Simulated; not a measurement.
With DFT-LDA with PAW potentials, Ir in the fcc (Cu type) structure (Fm-3m) relaxes to a = 3.811 Å. Ir has 12 nearest neighbours from 2.69 Å (cuboctahedral).

Electronic character: metallic (no gap).

Measured, for comparison: a (Å) 3.831 [static lattice; 0 K; as given in Daniel Mejia-Rodriguez, S. B. Trickey, Physical review. B. (2018), arXiv:1807.09216] against 3.811. The calculation is for a static lattice.

The cell was relaxed with LDA under the symmetry of its start. The run is not spin-polarised. Spin–orbit coupling is left out wherever it is not named.

Potentials: the earlier of the program's two PAW sets. The files were generated under PBE; for other functionals the program regenerates the frozen cores, and for LDA and PBEsol the local potential too.
